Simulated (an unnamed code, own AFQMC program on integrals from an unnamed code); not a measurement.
**BC (doublet): quantum Monte Carlo beside coupled cluster, cc-pVTZ**

Aim: compute BC (doublet) with auxiliary-field quantum Monte Carlo on the same integrals as coupled cluster, and set the energies side by side.

The runs use the unnamed code, Gaussian basis, and an in-house AFQMC program on its integrals; all values are calculated; cc-pVTZ, frozen cores.

To be run: PBE (unrestricted); r2SCAN (unrestricted); CCSD(T) on UHF; PBE0 (unrestricted); B3LYP (unrestricted); wB97M-V (unrestricted); B2PLYP (unrestricted); CCSDT(Q) on UHF; CCSD(T) on UHF; CCSD(T) on UHF; Phaseless AFQMC, single-determinant trial on UHF; Free-projection AFQMC, CISD trial on UHF; CCSD(T) on ROHF; CCSDT(Q) on ROHF; Phaseless AFQMC, single-determinant trial on ROHF; Free-projection AFQMC, CISD trial on ROHF.

2 further runs of the same task are left out: 2 that didn't finish.

## 1. What is computed

The geometry is a PBE0/def2-TZVP stationary point (not a proven minimum).

2 atoms, charge 0, spin multiplicity 2.

Atoms are counted from 1 here; the program's logs count them from 0.

Bond lengths: B1–C2 1.489 Å.

## 2. PBE (unrestricted)

Contents of in.yaml:

```yaml
crystal:
  periodic: [false, false, false]
  atoms:
    - {symbol: B, position_ang: [0.000000, 0.000000, 0.000000]}
    - {symbol: C, position_ang: [0.000000, 0.000000, 1.488912]}
basis:
  gaussian: {orbitals: cc-pVTZ}
magnetization: {spin_polarized: true, initial_magnetization: 1}
hamiltonian: {xc: {name: PBE}}
output: {orbitals: {seedname: orbitals}}
```

The run is started by

```console
dft run in.yaml --threads 1 --pin off --events-out ev --progress --plain --max-ram 8192MiB --backend cpu
```

Log:

```text
Functional definition: PBE
  name "PBE"
  cite "Perdew, Burke & Ernzerhof, Phys. Rev. Lett. 77, 3865 (1996) doi:10.1103/PhysRevLett.77.3865"
  parent pbe
  parameter kappa = 0.804
  parameter beta = 0.06672455060314922
  exchange = pbe_x(kappa = kappa, mu = beta*pi^2/3)
  correlation = pbe_c(beta = beta)
376 factors; their error is unknown
mean field evaluation 1: about -1692.7342 eV, gradient 3.9e1 eV
mean field evaluation 2: about -1624.0286 eV, gradient 8.7e1 eV
mean field evaluation 4: about -1699.4676 eV, gradient 1.2e1 eV
mean field evaluation 8: about -1699.7731 eV, gradient 1.0e1 eV
mean field evaluation 16: about -1702.8247 eV, gradient 1.4e-1 eV
mean field evaluation 32: about -1702.5810 eV, gradient 5.9e0 eV
mean field evaluation 64: about -1702.4381 eV, gradient 6.6e-3 eV
mean field evaluation 96: about -1702.4492 eV, gradient 4.2e0 eV
mean field evaluation 128: about -1702.4381 eV, gradient 2.5e-4 eV
mean field evaluation 160: about -1701.7237 eV, gradient 6.6e-1 eV
mean field -1702.82995469 eV, -62.5778466152 hartree, gradient 5.8e-6 eV, S^2 1.712242; 16 other end points of the search recorded, 0 dependent functions left out
reference -1702.82998356 eV, -62.5778476762 hartree; 6, 5 occupied and 54, 55 virtual orbitals, 376 factors
Total energy: -1702.82998356 eV, -62.5778476762 hartree
```

Run time: 4.9 s. Hardware: 1 thread of AMD EPYC 7R13 (Zen 3), shared host; peak memory 0.72 GiB.

From the report: ⟨S²⟩ of the determinant 1.712 (pure doublet: 0.75). The determinant is far from a pure spin state, so its energy mixes those of several spin states (harmless only where they are near-degenerate, as at dissociation).

## 3. r2SCAN (unrestricted)

in.yaml, as its differences from that of step 2:

```diff
@@ -8,3 +8,2 @@
 magnetization: {spin_polarized: true, initial_magnetization: 1}
-hamiltonian: {xc: {name: PBE}}
-output: {orbitals: {seedname: orbitals}}
+hamiltonian: {xc: {name: r2SCAN}}
```

Same command.

Log (excerpt; [...] marks lines left out):

```text
Functional definition: r2SCAN
  name "r2SCAN"
  cite "Furness, Kaplan, Ning, Perdew & Sun, J. Phys. Chem. Lett. 11, 8208 (2020) doi:10.1021/acs.jpclett.0c02405"
  cite "Furness, Kaplan, Ning, Perdew & Sun, J. Phys. Chem. Lett. 11, 9248 (2020) doi:10.1021/acs.jpclett.0c03077"
  parent r2scan
[...]
376 factors; their error is unknown
[...]
mean field -1704.32304245 eV, -62.6327165784 hartree, gradient 1.4e-6 eV, S^2 1.777618; 13 other end points of the search recorded, 0 dependent functions left out
reference -1704.32305231 eV, -62.6327169409 hartree; 6, 5 occupied and 54, 55 virtual orbitals, 376 factors
Total energy: -1704.32305231 eV, -62.6327169409 hartree
```

Wall time 12 s (1 thread of AMD EPYC 7R13 (Zen 3), shared host); peak memory 0.72 GiB.

From the report: ⟨S²⟩ of the determinant 1.778 (pure doublet: 0.75). The determinant is far from a pure spin state, so its energy mixes those of several spin states (harmless only where they are near-degenerate, as at dissociation).

## 4. CCSD(T) on UHF

in.yaml, as its differences from that of step 3:

```diff
@@ -8,2 +8,2 @@
 magnetization: {spin_polarized: true, initial_magnetization: 1}
-hamiltonian: {xc: {name: r2SCAN}}
+correlation: {method: ccsd_t, electrons: outside_noble_gas, hamiltonian_folder: ham}
```

The run is started by

```console
dft run in.yaml --threads 1 --pin off --events-out ev --progress --plain --max-ram 24576MiB --backend cuda --devices 0, --max-vram 18GiB
```

Log (excerpt; [...] marks lines left out):

```text
Functional definition: HF
  name "HF"
  cite "Fock, Z. Phys. 61, 126 (1930) doi:10.1007/BF01340294"
  parent pbe
[...]
361 factors; integrals over basis functions are off by at most 1.0e-3 eV
[...]
mean field -1695.87984571 eV, -62.3224348212 hartree, gradient 2.2e-6 eV, S^2 2.029866; 24 other end points of the search recorded, 0 dependent functions left out
determinant -1695.87984571 eV, -62.3224348212 hartree, with singles and doubles -1700.73188965 eV, -62.5007441470 hartree
determinant -1695.86179107 eV, -62.3217713254 hartree, with singles and doubles -1700.37187985 eV, -62.4875140311 hartree
determinant -1695.73759631 eV, -62.3172072522 hartree, with singles and doubles -1700.81963230 eV, -62.5039686301 hartree
determinant -1695.59293227 eV, -62.3118909469 hartree, with singles and doubles -1700.73190629 eV, -62.5007447585 hartree
[...]
determinant -1695.59293227 eV, -62.3118909469 hartree, with singles and doubles -1700.69441173 eV, -62.4993668591 hartree
determinant -1695.57501063 eV, -62.3112323387 hartree, with singles and doubles -1700.70594238 eV, -62.4997906024 hartree
determinant -1695.28872738 eV, -62.3007116232 hartree, with singles and doubles -1700.64978008 eV, -62.4977266762 hartree
2 core orbitals not correlated: weight in the atoms' cores, before any rotation towards them, 1.000 or more for the frozen orbitals, at most 0.000 for the correlated occupied ones
reference -1695.87984571 eV, -62.3224348212 hartree; 4, 3 occupied and 54, 55 virtual orbitals, 361 factors
second order -3.61263547 eV of doubles, -0.00000000 eV of singles
cycle   1  -4.86260308 eV  change   -2.0e-6 eV  update   4.3e-6
[...]
cycle   4  -4.86261099 eV  change   -1.9e-6 eV  update   1.7e-6
perturbative correction -0.40302164 eV, -0.0148107721 hartree
WARN: the results are in doubt because among natural orbitals full CI differs from the method by +0.085 eV
Total energy: -1701.14547834 eV, -62.5159432512 hartree
In doubt: among natural orbitals full CI differs from the method by +0.085 eV
```

Wall time 20 s (1 × NVIDIA H100 80GB HBM3 with 1 thread of AMD EPYC 7R13 (Zen 3), shared host); peak host memory 0.81 GiB.

From the report: ⟨S²⟩ of the determinant 2.030 (pure doublet: 0.75); correlation -5.2656 eV; T1 0.120; largest double amplitude 0.10. The determinant is far from a pure spin state, so its energy mixes those of several spin states (harmless only where they are near-degenerate, as at dissociation). The program marks this result as in doubt; its last lines say why.

This run also writes the integrals to the folder ham.

## 5. PBE0 (unrestricted)

in.yaml, as its differences from that of step 4:

```diff
@@ -8,2 +8,3 @@
 magnetization: {spin_polarized: true, initial_magnetization: 1}
-correlation: {method: ccsd_t, electrons: outside_noble_gas, hamiltonian_folder: ham}
+hamiltonian: {xc: {name: PBE0}}
+output: {orbitals: {seedname: orbitals}}
```

The run is started by

```console
dft run in.yaml --threads 1 --pin off --events-out ev --progress --plain --max-ram 8192MiB --backend cpu
```

Log (excerpt; [...] marks lines left out):

```text
Functional definition: PBE0
  name "PBE0"
  cite "Adamo & Barone, J. Chem. Phys. 110, 6158 (1999) doi:10.1063/1.478522"
  cite "Perdew, Burke & Ernzerhof, Phys. Rev. Lett. 77, 3865 (1996) doi:10.1103/PhysRevLett.77.3865"
  parent pbe
[...]
385 factors; their error is unknown
[...]
mean field -1702.95286485 eV, -62.5823634802 hartree, gradient 9.1e-6 eV, S^2 1.766928; 7 other end points of the search recorded, 0 dependent functions left out
reference -1702.95288633 eV, -62.5823642697 hartree; 6, 5 occupied and 54, 55 virtual orbitals, 385 factors
Total energy: -1702.95288633 eV, -62.5823642697 hartree
```

It took 4.5 s on 1 thread of AMD EPYC 7R13 (Zen 3), shared host; peak memory 0.72 GiB.

From the report: ⟨S²⟩ of the determinant 1.767 (pure doublet: 0.75). The determinant is far from a pure spin state, so its energy mixes those of several spin states (harmless only where they are near-degenerate, as at dissociation).

## 6. B3LYP (unrestricted)

in.yaml, as its differences from that of step 5:

```diff
@@ -8,3 +8,2 @@
 magnetization: {spin_polarized: true, initial_magnetization: 1}
-hamiltonian: {xc: {name: PBE0}}
-output: {orbitals: {seedname: orbitals}}
+hamiltonian: {xc: {name: B3LYP}}
```

Same command.

Log (excerpt; [...] marks lines left out):

```text
Functional definition: B3LYP
  name "B3LYP"
  cite "Stephens, Devlin, Chabalowski & Frisch, J. Phys. Chem. 98, 11623 (1994) doi:10.1021/j100096a001"
  cite "Becke, Phys. Rev. A 38, 3098 (1988) doi:10.1103/PhysRevA.38.3098"
  cite "Lee, Yang & Parr, Phys. Rev. B 37, 785 (1988) doi:10.1103/PhysRevB.37.785"
  cite "Vosko, Wilk & Nusair, Can. J. Phys. 58, 1200 (1980) doi:10.1139/p80-159"
[...]
376 factors; their error is unknown
[...]
mean field -1705.45607790 eV, -62.6743548630 hartree, gradient 5.1e-6 eV, S^2 1.762503; 8 other end points of the search recorded, 0 dependent functions left out
reference -1705.45625409 eV, -62.6743613380 hartree; 6, 5 occupied and 54, 55 virtual orbitals, 376 factors
Total energy: -1705.45625409 eV, -62.6743613380 hartree
```

Wall time 5 s (1 thread of AMD EPYC 7R13 (Zen 3), shared host); peak memory 0.72 GiB.

From the report: ⟨S²⟩ of the determinant 1.763 (pure doublet: 0.75). The determinant is far from a pure spin state, so its energy mixes those of several spin states (harmless only where they are near-degenerate, as at dissociation).

## 7. wB97M-V (unrestricted)

in.yaml, as its differences from that of step 6:

```diff
@@ -8,2 +8,3 @@
 magnetization: {spin_polarized: true, initial_magnetization: 1}
-hamiltonian: {xc: {name: B3LYP}}
+hamiltonian: {xc: {name: wB97M-V}}
+output: {orbitals: {seedname: orbitals}}
```

The command is unchanged.

Log (excerpt; [...] marks lines left out):

```text
Functional definition: wB97M-V
  name "wB97M-V"
  cite "Mardirossian & Head-Gordon, J. Chem. Phys. 144, 214110 (2016) doi:10.1063/1.4952647"
  cite "Becke, J. Chem. Phys. 107, 8554 (1997) doi:10.1063/1.475007"
  cite "Vydrov & Van Voorhis, J. Chem. Phys. 133, 244103 (2010) doi:10.1063/1.3521275"
  # Of w^i u^j: cxij and so on, Table III.
[...]
  gx(w, u) = 1 - cx + cx01*u + cx10*w
  gss(w, u) = css00 + css04*u^4 + css10*w + css20*w^2 + css43*w^4*u^3
  gos(w, u) = cos00 + cos10*w + (cos20 + cos21*u)*w^2 + (cos60 + cos61*u)*w^6
[...]
      + integral(e_c_pw_mod_opposite_spin*gos(b97_w_opposite, b97_u_opposite)) + vv10(b, c)
376 factors; their error is unknown
78 factors; integrals over basis functions are off by at most 1.0e-4 eV
[...]
mean field -1704.47600017 eV, -62.6383376709 hartree, gradient 4.1e-6 eV, S^2 1.756645; 6 other end points of the search recorded, 0 dependent functions left out
reference -1704.47602978 eV, -62.6383387590 hartree; 6, 5 occupied and 54, 55 virtual orbitals, 376 factors
Total energy: -1704.47602978 eV, -62.6383387590 hartree
```

Wall time 9 s (1 thread of AMD EPYC 7R13 (Zen 3), shared host); peak memory 0.72 GiB.

From the report: ⟨S²⟩ of the determinant 1.757 (pure doublet: 0.75). The determinant is far from a pure spin state, so its energy mixes those of several spin states (harmless only where they are near-degenerate, as at dissociation).

## 8. B2PLYP (unrestricted)

in.yaml, as its differences from that of step 7:

```diff
@@ -8,3 +8,3 @@
 magnetization: {spin_polarized: true, initial_magnetization: 1}
-hamiltonian: {xc: {name: wB97M-V}}
-output: {orbitals: {seedname: orbitals}}
+hamiltonian: {xc: {name: B2PLYP}}
+correlation: {electrons: outside_noble_gas}
```

The command is unchanged.

Log (excerpt; [...] marks lines left out):

```text
Functional definition: B2PLYP
  name "B2PLYP"
  cite "Grimme, J. Chem. Phys. 124, 034108 (2006) doi:10.1063/1.2148954"
  cite "Becke, Phys. Rev. A 38, 3098 (1988) doi:10.1103/PhysRevA.38.3098"
  cite "Lee, Yang & Parr, Phys. Rev. B 37, 785 (1988) doi:10.1103/PhysRevB.37.785"
[...]
361 factors; integrals over basis functions are off by at most 1.0e-3 eV
[...]
mean field -1702.13123234 eV, -62.5521690425 hartree, gradient 1.4e-7 eV, S^2 1.783389; 11 other end points of the search recorded, 0 dependent functions left out
2 core orbitals not correlated: weight in the atoms' cores, before any rotation towards them, 1.000 or more for the frozen orbitals, at most 0.000 for the correlated occupied ones
reference -1702.13134380 eV, -62.5521731386 hartree; 4, 3 occupied and 54, 55 virtual orbitals, 361 factors
second order -5.42944023 eV of doubles, -0.00000000 eV of singles
Total energy: -1703.59729266 eV, -62.6060457656 hartree
```

Wall time 7.5 s (1 thread of AMD EPYC 7R13 (Zen 3), shared host); peak memory 0.72 GiB.

From the report: ⟨S²⟩ of the determinant 1.783 (pure doublet: 0.75). The determinant is far from a pure spin state, so its energy mixes those of several spin states (harmless only where they are near-degenerate, as at dissociation).

## 9. CCSDT(Q) on UHF

in.yaml, as its differences from that of step 8:

```diff
@@ -8,3 +8,2 @@
 magnetization: {spin_polarized: true, initial_magnetization: 1}
-hamiltonian: {xc: {name: B2PLYP}}
-correlation: {electrons: outside_noble_gas}
+correlation: {method: ccsdt_q, electrons: outside_noble_gas}
```

The run is started by

```console
dft run in.yaml --threads 1 --pin off --events-out ev --progress --plain --max-ram 24576MiB --backend cuda --devices 0, --max-vram 18GiB
```

Log (excerpt; [...] marks lines left out):

```text
Functional definition: HF
  name "HF"
  cite "Fock, Z. Phys. 61, 126 (1930) doi:10.1007/BF01340294"
  parent pbe
[...]
706 factors; integrals over basis functions are off by at most 1.9e-7 eV
[...]
mean field -1695.87985335 eV, -62.3224351020 hartree, gradient 2.8e-6 eV, S^2 2.029866; 23 other end points of the search recorded, 0 dependent functions left out
determinant -1695.87985335 eV, -62.3224351020 hartree, with singles and doubles -1700.73190966 eV, -62.5007448825 hartree
determinant -1695.86180077 eV, -62.3217716819 hartree, with singles and doubles -1700.37189401 eV, -62.4875145514 hartree
determinant -1695.73760407 eV, -62.3172075372 hartree, with singles and doubles -1700.81965180 eV, -62.5039693468 hartree
determinant -1695.59294069 eV, -62.3118912561 hartree, with singles and doubles -1700.73192728 eV, -62.5007455299 hartree
[...]
determinant -1695.59294069 eV, -62.3118912561 hartree, with singles and doubles -1700.69442458 eV, -62.4993673312 hartree
determinant -1695.57501896 eV, -62.3112326447 hartree, with singles and doubles -1700.70595307 eV, -62.4997909954 hartree
determinant -1695.28873574 eV, -62.3007119306 hartree, with singles and doubles -1700.64978967 eV, -62.4977270284 hartree
2 core orbitals not correlated: weight in the atoms' cores, before any rotation towards them, 1.000 or more for the frozen orbitals, at most 0.000 for the correlated occupied ones
reference -1695.87985335 eV, -62.3224351020 hartree; 4, 3 occupied and 54, 55 virtual orbitals, 706 factors
second order -3.61264622 eV of doubles, -0.00000000 eV of singles
cycle   1  -4.17008962 eV  change   -5.6e-1 eV  update   1.0e-1
[...]
cycle  49  -5.52078480 eV  change    2.9e-7 eV  update   6.4e-7
perturbative correction -0.16115077 eV, -0.0059221816 hartree
WARN: the results are in doubt because among natural orbitals full CI differs from the method by +0.488 eV
Total energy: -1701.56178892 eV, -62.5312423828 hartree
In doubt: among natural orbitals full CI differs from the method by +0.488 eV
```

It took 46 s on 1 × NVIDIA H100 80GB HBM3 with 1 thread of AMD EPYC 7R13 (Zen 3), shared host; peak host memory 0.84 GiB.

From the report: ⟨S²⟩ of the determinant 2.030 (pure doublet: 0.75); correlation -5.6819 eV; T1 0.117; largest double amplitude 0.43. The determinant is far from a pure spin state, so its energy mixes those of several spin states (harmless only where they are near-degenerate, as at dissociation). Mind the lines of doubt at the end of the log.

## 10. CCSD(T) on UHF

Contents of in.yaml:

```yaml
crystal:
  periodic: [false, false, false]
  atoms:
    - {symbol: B, position_ang: [0.000000, 0.000000, 0.000000]}
    - {symbol: C, position_ang: [0.000000, 0.000000, 1.488912]}
basis:
  gaussian: {orbitals: def2-TZVPP}
magnetization: {spin_polarized: true, initial_magnetization: 1}
correlation: {method: ccsd_t, electrons: outside_noble_gas}
```

The command is unchanged.

Log (excerpt; [...] marks lines left out):

```text
Functional definition: HF
  name "HF"
  cite "Fock, Z. Phys. 61, 126 (1930) doi:10.1007/BF01340294"
  parent pbe
[...]
392 factors; integrals over basis functions are off by at most 1.0e-3 eV
[...]
mean field -1695.92272701 eV, -62.3240106801 hartree, gradient 1.7e-6 eV, S^2 2.030218; 22 other end points of the search recorded, 0 dependent functions left out
determinant -1695.92272701 eV, -62.3240106801 hartree, with singles and doubles -1700.75178372 eV, -62.5014752408 hartree
determinant -1695.91014534 eV, -62.3235483122 hartree, with singles and doubles -1700.39964568 eV, -62.4885344066 hartree
determinant -1695.78449475 eV, -62.3189307379 hartree, with singles and doubles -1700.83901393 eV, -62.5046808918 hartree
determinant -1695.63960777 eV, -62.3136062397 hartree, with singles and doubles -1700.74700220 eV, -62.5012995231 hartree
[...]
determinant -1695.63960777 eV, -62.3136062397 hartree, with singles and doubles -1700.71901051 eV, -62.5002708474 hartree
determinant -1695.62007310 eV, -62.3128883539 hartree, with singles and doubles -1700.73038198 eV, -62.5006887412 hartree
determinant -1695.33789780 eV, -62.3025186029 hartree, with singles and doubles -1700.67521338 eV, -62.4986613328 hartree
2 core orbitals not correlated: weight in the atoms' cores, before any rotation towards them, 1.000 or more for the frozen orbitals, at most 0.000 for the correlated occupied ones
reference -1695.92272701 eV, -62.3240106801 hartree; 4, 3 occupied and 56, 57 virtual orbitals, 392 factors
second order -3.58200048 eV of doubles, -0.00000000 eV of singles
cycle   1  -4.84293361 eV  change   -2.0e-6 eV  update   4.7e-6
[...]
cycle   4  -4.84294273 eV  change   -2.0e-6 eV  update   1.7e-6
perturbative correction -0.40219060 eV, -0.0147802320 hartree
WARN: the results are in doubt because among natural orbitals full CI differs from the method by +0.085 eV
Total energy: -1701.16786035 eV, -62.5167657747 hartree
In doubt: among natural orbitals full CI differs from the method by +0.085 eV
```

Wall time 23 s (1 × NVIDIA H100 80GB HBM3 with 1 thread of AMD EPYC 7R13 (Zen 3), shared host); peak host memory 0.81 GiB.

From the report: ⟨S²⟩ of the determinant 2.030 (pure doublet: 0.75); correlation -5.2451 eV; T1 0.120; largest double amplitude 0.09. The determinant is far from a pure spin state, so its energy mixes those of several spin states (harmless only where they are near-degenerate, as at dissociation). The program marks this result as in doubt; its last lines say why.

## 11. CCSD(T) on UHF

in.yaml, as its differences from that of step 10:

```diff
@@ -6,3 +6,3 @@
 basis:
-  gaussian: {orbitals: def2-TZVPP}
+  gaussian: {orbitals: "def2-QZVPP.json"}
 magnetization: {spin_polarized: true, initial_magnetization: 1}
```

Launched as before.

Log (excerpt; [...] marks lines left out):

```text
Functional definition: HF
  name "HF"
  cite "Fock, Z. Phys. 61, 126 (1930) doi:10.1007/BF01340294"
  parent pbe
[...]
698 factors; integrals over basis functions are off by at most 1.2e-3 eV
[...]
mean field -1695.98678432 eV, -62.3263647426 hartree, gradient 1.6e-6 eV, S^2 2.031978; 25 other end points of the search recorded, 0 dependent functions left out
determinant -1695.98678432 eV, -62.3263647426 hartree, with singles and doubles -1701.09712642 eV, -62.5141663508 hartree
determinant -1695.96832654 eV, -62.3256864317 hartree, with singles and doubles -1700.71539562 eV, -62.5001380027 hartree
determinant -1695.84641630 eV, -62.3212063131 hartree, with singles and doubles -1701.19552567 eV, -62.5177824567 hartree
determinant -1695.70637028 eV, -62.3160597167 hartree, with singles and doubles -1701.11767075 eV, -62.5149213411 hartree
[...]
determinant -1695.68721496 eV, -62.3153557716 hartree, with singles and doubles -1701.02196497 eV, -62.5114042185 hartree
determinant -1695.39956612 eV, -62.3047848718 hartree, with singles and doubles -1700.96144667 eV, -62.5091802121 hartree
2 core orbitals not correlated: weight in the atoms' cores, before any rotation towards them, 1.000 or more for the frozen orbitals, at most 0.000 for the correlated occupied ones
reference -1695.98678432 eV, -62.3263647426 hartree; 4, 3 occupied and 108, 109 virtual orbitals, 698 factors
second order -3.86836926 eV of doubles, -0.00000000 eV of singles
cycle   1  -5.06388936 eV  change   -1.7e-6 eV  update   4.4e-6
[...]
cycle   4  -5.06389404 eV  change   -1.3e-6 eV  update   1.8e-6
perturbative correction -0.42542354 eV, -0.0156340268 hartree
WARN: the results are in doubt because among natural orbitals full CI differs from the method by +0.084 eV
Total energy: -1701.47610190 eV, -62.5280934429 hartree
In doubt: among natural orbitals full CI differs from the method by +0.084 eV
```

Wall time 21 s (1 × NVIDIA H100 80GB HBM3 with 1 thread of AMD EPYC 7R13 (Zen 3), shared host); peak host memory 0.85 GiB.

From the report: ⟨S²⟩ of the determinant 2.032 (pure doublet: 0.75); correlation -5.4893 eV; T1 0.119; largest double amplitude 0.09. The determinant is far from a pure spin state, so its energy mixes those of several spin states (harmless only where they are near-degenerate, as at dissociation). The program marks this result as in doubt; its last lines say why.

[end of part 1 of 2]
